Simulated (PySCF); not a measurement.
# NCO (nco radical) at UBLYP/def2-TZVP

Wanted: a structure relaxation of NCO (nco radical). 

Program for the calculation: PySCF 2.14.0.

1 further run of the same task is left out (set aside as unsound or not needed).

**The experiment to reproduce.**

NIST CCCBDB quotes, for the gas: dipole moment 0.64 D.

How close the calculation comes is told below.

## 1. The structure to begin with

NCO: 3 atoms, total charge 0, spin state doublet. As SMILES, `[N]=C=O`. The shape is that of a PBE0-D4/def2-TZVP optimisation. The run starts from this shape.

Bond lengths: N1–C2 1.222 Å, C2–O3 1.171 Å. Angles: N1–C2–O3 180.0°.

## 2. A structure relaxation at UBLYP/def2-TZVP

File mol.xyz:

```xyz
3
CNO
N      0.968200     0.423100     0.579200
C     -0.013800    -0.006000    -0.008300
O     -0.954400    -0.417100    -0.571000
```

File run.py:

```python
from pyscf import gto, dft
from pyscf.geomopt.geometric_solver import kernel as optimise

mol = gto.M(
    atom='mol.xyz',
    basis='def2-tzvp',
    spin=1,
    max_memory=1860,
    verbose=3,
)

mf = dft.UKS(mol)
mf.xc = 'blyp'
mf.conv_tol = 1e-10
mf.grids.level = 4
converged, mol_eq = optimise(mf, maxsteps=60, convergence_set='GAU_TIGHT')
print('converged:', converged)
print(mol_eq.tostring())

mf.reset(mol_eq)
mol = mol_eq
mf.kernel()
if not mf.converged:
    mf = mf.newton().run(mf.mo_coeff, mf.mo_occ)
energy = mf.e_tot
print('E = %.10f Eh' % energy)
```

The run is started by

```bash
$ OMP_NUM_THREADS=1 python run.py
```

The log of the run:

```text
convergence_set           GAU_TIGHT
maxiter                   60
----------------------------------------------------------
Custom engine selected.
Bonds will be generated from interatomic distances less than 1.20 times sum of covalent radii
9 internal coordinates being used (instead of 9 Cartesians)
Internal coordinate system (atoms numbered from 1):
Distance 1-2
Distance 2-3
LinearAngleX 1-2-3
LinearAngleY 1-2-3
Translation-X 1-3
Translation-Y 1-3
Translation-Z 1-3
Rotation-A 1-3
Rotation-B 1-3
Rotation-C 1-3
> ===== Optimization Info: ====
> Job type: Energy minimization
> Maximum number of optimization cycles: 60
> Initial / maximum trust radius (Angstrom): 0.100 / 0.300
> Convergence Criteria:
> Will converge when all 5 criteria are reached:
>  |Delta-E| < 1.00e-06
>  RMS-Grad  < 1.00e-05
>  Max-Grad  < 1.50e-05
>  RMS-Disp  < 4.00e-05
>  Max-Disp  < 6.00e-05
> === End Optimization Info ===

Geometry optimization cycle 1
Cartesian coordinates (Angstrom)
 Atom        New coordinates             dX        dY        dZ
   N   0.968200   0.423100   0.579200    0.000000  0.000000  0.000000
   C  -0.013800  -0.006000  -0.008300    0.000000  0.000000  0.000000
   O  -0.954400  -0.417100  -0.571000    0.000000  0.000000  0.000000

WARN: Mole.unit (angstrom) is changed to Bohr

WARN: HOMO -0.305334435269551 >= LUMO -0.305334435269554

converged SCF energy = -168.057407943931  <S^2> = 0.75538024  2S+1 = 2.005373
--------------- UKS_Scanner gradients ---------------
         x                y                z
0 N    -0.0147900150    -0.0064657229    -0.0088478998
1 C    -0.0143143458    -0.0062508419    -0.0085652652
2 O     0.0291065122     0.0127173828     0.0174159763
----------------------------------------------
cycle 1: E = -168.057407944  dE = -168.057  norm(grad) = 0.0443668
Step    0 : Gradient = 2.562e-02/3.622e-02 (rms/max) Energy = -168.0574079439
Hessian Eigenvalues: 5.00000e-02 5.00000e-02 5.00000e-02 ... 2.50000e-01 9.44448e-01 1.21085e+00

Geometry optimization cycle 2
Cartesian coordinates (Angstrom)
 Atom        New coordinates             dX        dY        dZ
   N   0.977926   0.427344   0.585051    0.009726  0.004244  0.005851
   C  -0.012344  -0.005374  -0.007440    0.001456  0.000626  0.000860
   O  -0.965651  -0.421995  -0.577799   -0.011251 -0.004895 -0.006799
converged SCF energy = -168.058235144047  <S^2> = 0.75573879  2S+1 = 2.0057306
--------------- UKS_Scanner gradients ---------------
         x                y                z
0 N    -0.0003439201    -0.0001518787    -0.0002059685
1 C    -0.0056683722    -0.0024733127    -0.0033924267
2 O     0.0060146702     0.0026261156     0.0036012774
----------------------------------------------
cycle 2: E = -168.058235144  dE = -0.0008272  norm(grad) = 0.0102948
Step    1 : Displace = 1.075e-02/1.399e-02 (rms/max) Trust = 1.000e-01 (=) Grad = 5.944e-03/7.486e-03 (rms/max) E (change) = -168.0582351440 (-8.272e-04) Quality = 1.147
Hessian Eigenvalues: 5.00000e-02 5.00000e-02 5.00000e-02 ... 2.50000e-01 9.44640e-01 1.01565e+00

Geometry optimization cycle 3
Cartesian coordinates (Angstrom)
 Atom        New coordinates             dX        dY        dZ
   N   0.979161   0.427872   0.585832    0.001235  0.000529  0.000781
   C  -0.011392  -0.004965  -0.006887    0.000952  0.000409  0.000554
   O  -0.967928  -0.422968  -0.579244   -0.002277 -0.000973 -0.001445
converged SCF energy = -168.0582680047  <S^2> = 0.75584374  2S+1 = 2.0058352
--------------- UKS_Scanner gradients ---------------
         x                y                z
0 N     0.0008840951     0.0003856223     0.0005284236
1 C    -0.0018716716    -0.0008157832    -0.0011202315
2 O     0.0009899769     0.0004310908     0.0005946946
----------------------------------------------
cycle 3: E = -168.058268005  dE = -3.28607e-05  norm(grad) = 0.00285529
Step    2 : Displace = 2.000e-03/2.820e-03 (rms/max) Trust = 1.414e-01 (+) Grad = 1.649e-03/2.329e-03 (rms/max) E (change) = -168.0582680047 (-3.286e-05) Quality = 1.144
Hessian Eigenvalues: 4.99986e-02 5.00000e-02 5.00000e-02 ... 2.50000e-01 7.66513e-01 1.06400e+00

Geometry optimization cycle 4
Cartesian coordinates (Angstrom)
 Atom        New coordinates             dX        dY        dZ
   N   0.978994   0.427786   0.585777   -0.000167 -0.000087 -0.000055
   C  -0.011007  -0.004800  -0.006674    0.000385  0.000165  0.000212
   O  -0.968240  -0.423083  -0.579515   -0.000312 -0.000115 -0.000271
converged SCF energy = -168.058270073939  <S^2> = 0.75586989  2S+1 = 2.0058613
--------------- UKS_Scanner gradients ---------------
         x                y                z
0 N     0.0003856167     0.0001683176     0.0002299649
1 C    -0.0004387558    -0.0001906644    -0.0002624349
2 O     0.0000555382     0.0000232707     0.0000353601
----------------------------------------------
cycle 4: E = -168.058270074  dE = -2.06924e-06  norm(grad) = 0.000729742
Step    3 : Displace = 3.774e-04/5.169e-04 (rms/max) Trust = 2.000e-01 (+) Grad = 4.213e-04/5.456e-04 (rms/max) E (change) = -168.0582700739 (-2.069e-06) Quality = 1.202
Hessian Eigenvalues: 4.99741e-02 5.00000e-02 5.00000e-02 ... 2.50000e-01 6.03362e-01 1.07244e+00

Geometry optimization cycle 5
Cartesian coordinates (Angstrom)
 Atom        New coordinates             dX        dY        dZ
   N   0.978787   0.427679   0.585702   -0.000207 -0.000107 -0.000075
   C  -0.010909  -0.004759  -0.006636    0.000098  0.000042  0.000038
   O  -0.968232  -0.423057  -0.579600    0.000008  0.000026 -0.000085
converged SCF energy = -168.058270256862  <S^2> = 0.75587482  2S+1 = 2.0058662
--------------- UKS_Scanner gradients ---------------
         x                y                z
0 N     0.0000493641     0.0000216819     0.0000286330
1 C    -0.0000104383    -0.0000040992    -0.0000058992
2 O    -0.0000365301    -0.0000166654    -0.0000198391
----------------------------------------------
cycle 5: E = -168.058270257  dE = -1.82923e-07  norm(grad) = 7.67665e-05
Step    4 : Displace = 1.446e-04/1.885e-04 (rms/max) Trust = 2.828e-01 (+) Grad = 4.432e-05/6.105e-05 (rms/max) E (change) = -168.0582702569 (-1.829e-07) Quality = 1.089
Hessian Eigenvalues: 4.97276e-02 5.00000e-02 5.00000e-02 ... 2.50000e-01 5.97298e-01 9.96136e-01

Geometry optimization cycle 6
Cartesian coordinates (Angstrom)
 Atom        New coordinates             dX        dY        dZ
   N   0.978714   0.427633   0.585699   -0.000074 -0.000046 -0.000003
   C  -0.010931  -0.004768  -0.006667   -0.000022 -0.000009 -0.000031
   O  -0.968221  -0.423034  -0.579669    0.000011  0.000023 -0.000069
converged SCF energy = -168.058270260181  <S^2> = 0.75587443  2S+1 = 2.0058658
--------------- UKS_Scanner gradients ---------------
         x                y                z
0 N     0.0000055075     0.0000026096     0.0000023461
1 C    -0.0000044265    -0.0000016698    -0.0000022313
2 O     0.0000013121    -0.0000000276     0.0000027837
----------------------------------------------
cycle 6: E = -168.05827026  dE = -3.31892e-09  norm(grad) = 8.91512e-06
Step    5 : Displace = 2.514e-05/3.384e-05 (rms/max) Trust = 3.000e-01 (+) Grad = 5.147e-06/6.530e-06 (rms/max) E (change) = -168.0582702602 (-3.319e-09) Quality = 0.956
Hessian Eigenvalues: 4.97276e-02 5.00000e-02 5.00000e-02 ... 2.50000e-01 5.97298e-01 9.96136e-01
Converged! =D

converged: True
N           0.97871361        0.42763271        0.58569918
C          -0.01093116       -0.00476765       -0.00666676
O          -0.96822140       -0.42303414       -0.57966910

WARN: HOMO -0.303401776105787 >= LUMO -0.303401776105789

converged SCF energy = -168.058270275291  <S^2> = 0.75587447  2S+1 = 2.0058659
E = -168.0582702753 Eh
```

It took 92 s on 1 thread of Arm Neoverse V1, shared host; peak memory 0.93 GiB.

The path in brief:

```tsv
step	energy from the first frame kept (eV)	largest force (eV/Å)
0	0.0000	1.8628
1	-0.0225	0.3850
2	-0.0234	0.1198
3	-0.0235	0.0281
4	-0.0235	0.0031
5	-0.0235	0.0003
```

After the run. Bond lengths: N1–C2 1.232 Å, C2–O3 1.192 Å. Angles: N1–C2–O3 180.0°.

## 3. Results

At UBLYP/def2-TZVP:

| quantity | value |
| --- | --- |
| total energy at the end | -168.05827 Eh |
| dipole moment | 0.75 D |
| HOMO energy (highest over α and β) | -7.55 eV |
| LUMO energy (lowest over α and β) | -7.15 eV |
| ⟨S²⟩ | 0.756 |

In words: At the final geometry: Bond lengths: N1–C2 1.232 Å, C2–O3 1.192 Å. Angles: N1–C2–O3 180.0°. The optimisation took 5 steps and changed the energy by -0.023 eV. Mulliken charges run from -0.11 on N1 to +0.21 on C2; they depend strongly on the basis. The measured dipole moment is 0.64 D (NIST CCCBDB); the computed value is 0.11 D (17 %) too high.
